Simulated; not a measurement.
We consider zinc-blende BeTe, described by LC-ωPBE (plane waves, PAW).

Settings: plane-wave cutoff 460 eV, 8×8×8 k mesh, Fermi–Dirac smearing 0.01 eV, scalar-relativistic PAW data made under PBE.

Equation-of-state points:

```
V (Å³/atom)  E − E_lowest (meV/atom)  P (GPa)
-----------  -----------------------  -------
20.614                         13.64     4.02
21.157                          3.55     1.97
21.699                          0.00     0.16
22.115                          1.24    -1.09
22.784                          9.63    -2.88
```

Q: What bulk modulus B0 and pressure derivative B′ does a third-order Birch–Murnaghan fit give?

A: V0 = 21.750 Å³/atom, B0 = 67.8 GPa, B′ = 3.8 (fit to the energies at full precision).

Measured, for comparison: bulk modulus 67 GPa (room temperature, no zero-point or thermal correction; as tabulated in Elmahjoubi et al. (2023), arXiv:2303.01780); equilibrium volume per atom 22.26 Å³/atom (temperature not stated, no zero-point or thermal correction; as tabulated in Bernardini et al. (2000), arXiv:cond-mat/0007180). Computed (rounded) less measured: bulk modulus +1 %, equilibrium volume per atom -2.3 %. A static lattice is as a rule a little smaller and stiffer than an uncorrected measurement, which explains part of the difference in volume. The difference in the bulk modulus is too small to judge without such a correction.

Spin–orbit coupling is not included.

The result took very roughly 13 core-minutes.
